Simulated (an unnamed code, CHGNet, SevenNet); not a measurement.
**How well does each level of theory give the elastic constant C11 of graphite?**

Reference value: 1109 ± 16 GPa (measured, temperature not stated, no zero-point or thermal correction; as tabulated in Savini et al. (2010), arXiv:1008.3639).

Problem. What do CHGNet 0.3.0, SevenNet-l3i5, LDA, PBE, PBEsol, PBE-D3(BJ), PBE-D4, rVV10, r²SCAN, r²SCAN-D4, r²SCAN+rVV10 give, and how far is each from the reference?

Solution. 
| level (code) | value (GPa) | cell (Å³/atom) | difference (%) |
|---|---|---|---|
| CHGNet 0.3.0 | 843 | 10.13 | -24 |
| SevenNet-l3i5 | 852 | 10.63 | -23 |
| LDA (unnamed code) | 1096 | 8.61 | -1.2 |
| PBE (unnamed code) | 806 | 11.49 | -27 |
| PBEsol (unnamed code) | 978 | 9.53 | -11.8 |
| PBE-D3(BJ) (unnamed code) | 1042 | 8.87 | -6.0 |
| PBE-D4 (unnamed code) | 1068 | 8.73 | -3.7 |
| rVV10 (unnamed code) | 1042 | 8.89 | -6.0 |
| r²SCAN (unnamed code) | 1046 | 9.22 | -5.7 |
| r²SCAN-D4 (unnamed code) | 1098 | 8.80 | -1.0 |
| r²SCAN+rVV10 (unnamed code) | 1106 | 8.72 | -0.3 |

The reference's temperature isn't stated, so close values are not ranked against it. Off by more than 25 %, or 35 % on the side where a correction would as a rule narrow the miss (bounds picked here): PBE (-27 %).

The measured value isn't corrected to a static lattice, so vibrations enter the comparison. A static lattice is as a rule stiffer than a warm one, by over a tenth in soft solids.  CHGNet 0.3.0, SevenNet-l3i5: both are trained on PBE data without a dispersion term, and their layers lie further apart than at the dispersion-corrected levels. LDA: LDA has no dispersion term either, though it tends to give short spacings of layers, chains or molecules. PBE, PBEsol, r²SCAN: the cell comes from a level without a dispersion term, which matters for the spacing of layers, chains or molecules. PBE-D3(BJ), PBE-D4, r²SCAN-D4: the dispersion coefficients are held fixed in the derivatives. Each level is taken at its own relaxed cell. Cutoffs differ between the levels. The unnamed code's density-functional and Hartree–Fock values are scalar-relativistic unless marked +SOC, with PAW data made under PBE.

Machine-learned potentials (CHGNet 0.3.0, SevenNet-l3i5) are trained on DFT data: a solid inside that data is no test of them.

Differences are worked out from the printed values.

The unnamed code is a program for electronic structure.
